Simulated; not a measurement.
Rock-salt RbBr, treated with LDA (PAW).

Settings: plane-wave cutoff 520 eV, 8×8×8 k mesh, Fermi–Dirac smearing 0.01 eV, scalar-relativistic PAW data made under PBE.

The direct gap at Γ against volume; x = 100 ln(V/36.953 Å³). One gap is withheld.

| V (Å³/atom) | x | gap (eV) |
|---|---|---|
| 34.735 | -6.19 | 4.338 |
| 35.474 | -4.08 | 4.278 |
| 36.213 | -2.02 | 4.220 |
| 36.953 | 0.00 | 4.165 |
| 37.692 | 1.98 | 4.113 |
| 38.431 | 3.92 | 4.063 |
| 39.170 | 5.83 | ? |

Problem. Fit a straight line to the rows shown, give the volume deformation potential and predict the withheld gap.

Solution. Means of the 6 rows: x̄ = -1.065, ȳ = 4.1962 eV. Σ(x − x̄)(y − ȳ) = -1.9467 and Σ(x − x̄)² = 71.524, so the slope is -0.0272 eV per unit of x, and dE_g/d ln V = -2.7 eV. At x = 5.83: 4.1962 + (-0.0272) × (5.83 − (-1.065)) = 4.009 eV. The run gives 4.016 eV, 0.007 eV above the line, as the curve bends the same way over all rows.

Measured, for comparison: band gap 7.2 eV (temperature not stated, not corrected to a static lattice; as tabulated in Aguado et al. (1998), arXiv:cond-mat/9809176).

Spin–orbit coupling is not included.
